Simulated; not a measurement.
Sb2Ru:
```
Sb2Ru
1.0
    5.91605     0.00000     0.00000
    0.00000     6.62218     0.00000
    0.00000     0.00000     3.15795
Sb Ru
4 2
Direct
  0.18220   0.35745   0.00000
  0.81780   0.64255   0.00000
  0.68220   0.14255   0.50000
  0.31780   0.85745   0.50000
  0.00000   0.00000   0.00000
  0.50000   0.50000   0.50000
```

Relaxed with LDA. Special points in fractions of this cell's reciprocal vectors: Γ (0.000, 0.000, 0.000); X (0.500, 0.000, 0.000); S (0.500, 0.500, 0.000); Y (0.000, 0.500, 0.000); Z (0.000, 0.000, 0.500); U (0.500, 0.000, 0.500); R (0.500, 0.500, 0.500); T (0.000, 0.500, 0.500).

List the band energies nearest the Fermi level at these points for the unnamed program at the LDA level (PAW).

In eV from the Fermi level; about four levels below and three above (degenerate sets whole), none deeper than 8.9 eV; points with the same levels are listed once.

```
k                    below                above
-  -----------------------  -------------------
Γ  -1.20 -0.71 -0.70 -0.67       1.77 2.43 3.51
X  -0.80 -0.80 -0.77 -0.77  2.83 2.83 4.02 4.02
S  -0.88 -0.88 -0.68 -0.68  1.40 1.40 4.28 4.28
Y  -0.80 -0.80 -0.56 -0.56  2.38 2.38 2.91 2.91
Z  -1.42 -1.42 -0.71 -0.71  0.61 0.61 1.97 1.97
U  -1.59 -1.59 -0.97 -0.97  1.00 1.00 1.95 1.95
R  -1.73 -1.73 -1.66 -1.66  0.04 0.04 0.62 0.62
T  -1.79 -1.79 -0.20 -0.20  0.54 0.54 0.97 0.97
```

Space group Pnnm. The first step of the workflow began from a Materials Project structure, measured or hypothetical; the Crystallography Open Database files this formula in space group No. 58, but the cells were not matched. Its standing as an ambient phase is unchecked. The LDA relaxation kept the symmetry of its start; whether a distortion lowers the energy is not shown. The run is not spin-polarised. The measured gap is 0.29 eV (indirect, transport; temperature not stated; as given in Jan M Tomczak, Journal of Physics Condensed Matter (2018), arXiv:1802.07220), which this level misses. The Fermi level of a semimetal is unsure by some 0.05 eV on such meshes. Spin–orbit coupling is left out wherever it is not named.

Potentials: the later of the program's two PAW sets.
